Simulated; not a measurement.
Data:

GaSb:
```
GaSb
1.0
    0.00000     3.05544     3.05544
    3.05544     0.00000     3.05544
    3.05544     3.05544     0.00000
Sb Ga
1 1
Direct
  0.75000   0.75000   0.75000
  0.00000   0.00000   0.00000
```

This is the PBEsol-relaxed structure.

Task: All from plane-wave PAW PBEsol, unless another level is named. Give the electronic character.

Result: no gap, with almost no states at the Fermi level (zero-gap or semimetallic).

Task: And the HSE06 gap on the PBEsol cell?

Result: 0.86 eV (a hybrid on a coarse mesh can open a false gap in a semimetal).

Task: What about the formation energy from the elements (no fitted shifts)?

Result: -0.12 eV/atom.

Task: Predict the gap with spin–orbit coupling.

Result: none (metallic).

Space group F-43m (zinc blende). The PBEsol relaxation kept the symmetry of its start. The measured gap is 0.84 eV (E0, Γ; static lattice; as given in arXiv:2302.06325), which this level misses. The references are the lowest solids computed at this level, not always the standard phases. Scalar-relativistic: spin–orbit coupling is off unless named, which matters more the heavier the elements.

Potentials: the later of the program's two PAW sets.
